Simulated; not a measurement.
How well does each level of theory give the band gap of rutile GeO2?

Reference value: 4.68 eV (measured, temperature not stated, no zero-point or thermal correction, direct (forbidden), UV absorption; as tabulated in Mengle et al. (2019), arXiv:1905.10301).

```json
[
 {"level (code)": "LDA+SOC", "value (eV)": "1.81 (direct)", "cell (Å³/atom)": "9.23", "difference (eV)": "-2.87"},
 {"level (code)": "PBEsol+SOC", "value (eV)": "1.85 (direct)", "cell (Å³/atom)": "9.23", "difference (eV)": "-2.83"},
 {"level (code)": "r²SCAN-D4", "value (eV)": "2.60 (direct)", "cell (Å³/atom)": "9.24", "difference (eV)": "-2.08"},
 {"level (code)": "G0W0@HSE06+SOC", "value (eV)": "5.04", "cell (Å³/atom)": "9.26", "difference (eV)": "+0.36"}
]
```

Of the ranked levels G0W0@HSE06+SOC (+0.36 eV) comes nearest. Among them LDA+SOC (-2.87 eV) misses by most. Of the ranked levels only G0W0@HSE06+SOC lands within 1 eV.

Density-functional gaps are differences of (generalised) Kohn–Sham levels of a static lattice; semilocal ones lie below quasiparticle gaps as a rule. Measured gaps hold zero-point and thermal shifts unless a correction is named. Spin–orbit coupling is included only where a level's name says +SOC; with heavier elements it mostly lowers gaps and can invert bands.  G0W0@HSE06+SOC: filled d or f shells below the valence bands can shift G0W0 gaps through exchange with them, which wasn't tested here. G0W0@HSE06+SOC: GW on a hybrid start was not checked against another program. G0W0@HSE06+SOC: spin–orbit coupling enters as the shift of the gap found with a semilocal functional. Values are at the measured cell (atoms relaxed with PBEsol for LDA+SOC and PBEsol+SOC; G0W0@HSE06+SOC at another published cell with its published atomic positions); r²SCAN-D4 at the level's own equilibrium cell. Cutoffs differ between the levels. The program's density-functional and Hartree–Fock values are scalar-relativistic unless marked +SOC, with PAW data made under PBE.

Differences are worked out from the printed values.

The program is a first-principles code.
